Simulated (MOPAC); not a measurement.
A run for MOPAC: PM3 on O2, 2S+1 = 3, a point of a bond scan (R = 1.325 Å).

```
PM3 1SCF PRECISE CHARGE=0 UHF MS=1 THREADS=1
O2

O     -0.00000000 1    -0.00000000 1    -0.60212117 1
O      0.00000000 1     0.00000000 1     0.72254540 1
```

The log:

```
*******************************************************************************
 **                                                                           **
 **                              MOPAC v23.2.5                                **
 **                                                                           **
 *******************************************************************************
 ** MOPAC's Digital Object Identifier: https://doi.org/10.5281/zenodo.6511958 **
 **                                                                           **
 ** Please cite the open-source release paper for use of this MOPAC version:  **
 ** J. E. Moussa and J. J. P. Stewart (2026)                                  **
 ** MOPAC: An open-source semiempirical molecular orbital program             **
 ** J. Open Source Softw., 11(119), 8025, https://doi.org/10.21105/joss.08025 **
 *******************************************************************************

                              PM3 CALCULATION RESULTS

 *******************************************************************************
 *  PM3        - The PM3 Hamiltonian to be used
 *  UHF        - UNRESTRICTED HARTREE-FOCK CALCULATION
 *
 *
 *
 *                 CHARGE ON SYSTEM = 0
 *
 *
 *
 *  MS=        - IN MECI, MAGNETIC COMPONENT OF SPIN =  1.0
 *  PRECISE    - TIGHTER CRITERIA TO BE USED
 *  1SCF       - DO 1 SCF AND THEN STOP
 *  THREADS=1  - MULTI-THREADING NOT USED
 *  T=         - A TIME OF 172800.0 SECONDS REQUESTED
 *  DUMP=N     - RESTART FILE WRITTEN EVERY 7200.0 SECONDS REQUESTED
 *******************************************************************************
PM3 1SCF PRECISE CHARGE=0 UHF MS=1 THREADS=1
 O2

   ATOM   CHEMICAL          X               Y               Z
  NUMBER   SYMBOL      (ANGSTROMS)     (ANGSTROMS)     (ANGSTROMS)

     1       O         -0.00000000  *  -0.00000000  *  -0.60212117  *
     2       O          0.00000000  *   0.00000000  *   0.72254540  *



          CARTESIAN COORDINATES

    NO.       ATOM           X           Y           Z

     1         O         -0.0000     -0.0000     -0.6021
     2         O          0.0000      0.0000      0.7225

  O: (PM3): J. J. P. STEWART, J. COMP. CHEM. 10, 209 (1989).

           Empirical Formula: O2  =     2 atoms



      MOLECULAR POINT GROUP   :   D*h


          UHF CALCULATION, NO. OF ALPHA ELECTRONS =    7
                           NO. OF BETA  ELECTRONS =    5

 -------------------------------------------------------------------------------
 PM3 1SCF PRECISE CHARGE=0 UHF MS=1 THREADS=1
 O2



     1SCF WAS SPECIFIED, SO BFGS WAS NOT USED
     SCF FIELD WAS ACHIEVED


                              PM3 CALCULATION
                                                       MOPAC v23.2.5 Linux




          FINAL HEAT OF FORMATION =         20.07224 KCAL/MOL =      83.98223 KJ/MOL


          COSMO AREA              =         51.33 SQUARE ANGSTROMS
          COSMO VOLUME            =         33.14 CUBIC ANGSTROMS

          IONIZATION POTENTIAL    =         12.701131 EV
          ALPHA SOMO LUMO (EV)    =        -12.701  2.671
          BETA  SOMO LUMO (EV)    =        -14.386 -1.314
          NO. OF ALPHA ELECTRONS  =          7
          NO. OF BETA  ELECTRONS  =          5
          MOLECULAR WEIGHT        =         31.9988         POINT GROUP:  D*h

          MOLECULAR DIMENSIONS (Angstroms)

            Atom       Atom       Distance
            O     2    O     1     1.32467
            O     2    O     1     0.00000
            O     1    O     2     0.00000


          SCF CALCULATIONS        =          1





   ATOM   CHEMICAL          X               Y               Z
  NUMBER   SYMBOL      (ANGSTROMS)     (ANGSTROMS)     (ANGSTROMS)

     1       O         -0.00000000  *  -0.00000000  *  -0.60212117  *
     2       O          0.00000000  *   0.00000000  *   0.72254540  *

                             CARTESIAN COORDINATES

   1    O       -0.000000000    -0.000000000    -0.602121170
   2    O        0.000000000     0.000000000     0.722545400


           Empirical Formula: O2  =     2 atoms



      MOLECULAR POINT GROUP   :   D*h


          ALPHA EIGENVALUES
 -34.56801 -30.75463 -18.66554 -17.27622 -17.27622 -12.70113 -12.70113   2.67050


           BETA EIGENVALUES
 -34.16355 -30.05162 -18.08883 -14.38550 -14.38550  -1.31392  -1.31392   3.42519


              NET ATOMIC CHARGES AND DIPOLE CONTRIBUTIONS

  ATOM NO.   TYPE          CHARGE      No. of ELECS.   s-Pop       p-Pop
    1          O          -0.000000        6.0000     1.95933     4.04067
    2          O           0.000000        6.0000     1.95933     4.04067
 DIPOLE           X         Y         Z       TOTAL
 POINT-CHG.     0.000     0.000     0.000     0.000
 HYBRID         0.000    -0.000    -0.000     0.000
 SUM            0.000    -0.000     0.000     0.000


          ATOMIC ORBITAL ELECTRON POPULATIONS

     Atom    s        px        py        pz
    1  O   1.95933   1.50000   1.50000   1.04067
    2  O   1.95933   1.50000   1.50000   1.04067


                    (SZ)    =    1.000000
                    (S**2)  =    2.000015


          ATOMIC ORBITAL SPIN POPULATIONS

    Atom   Total    s     px     py     pz
         Atomic
    1  O  1.0000  0.001  0.500  0.500 -0.001
    2  O  1.0000  0.001  0.500  0.500 -0.001

 **********************
 *                    *
 * JOB ENDED NORMALLY *
 *                    *
 **********************




 == MOPAC DONE ==
```

The run finished.

Cost: very roughly 0.05 core-seconds.
